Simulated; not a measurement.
**Tetradymite Bi2Te3**

Method: revPBE (PAW).

Settings: plane-wave cutoff 520 eV, 10×10×10 k mesh, Fermi–Dirac smearing 0.01 eV, scalar-relativistic PAW data made under PBE.

Cell: relaxed at this level.

```
Property                                             Value
-------------------------------------------  -------------
equilibrium volume per atom                  47.56 Å³/atom
equilibrium lattice constant a                     4.472 Å
c axis length                                     41.193 Å
band gap                                           0.92 eV
smallest direct gap on the k points sampled        1.21 eV
```

Measured, for comparison: lattice constant a 4.386 Å, lattice parameter c 30.497 Å (temperature not stated, no zero-point or thermal correction; as tabulated in Luo et al. (2012), arXiv:1308.1523). Computed (rounded) less measured: lattice constant a +2.0 %, lattice parameter c +35.1 %.

Note: revPBE has no dispersion term and barely binds the layers here, so they relax far apart, in a very shallow minimum that leaves c and the volume loosely defined. The gaps belong to this expanded cell with nearly separate layers, not to Bi2Te3 at its measured spacing.

Spin–orbit coupling is not included; with these elements it can move the gap by several tenths of an eV or more.

The computed numbers hold no vibrational or temperature effects.

Computing time: roughly 50 core-minutes.
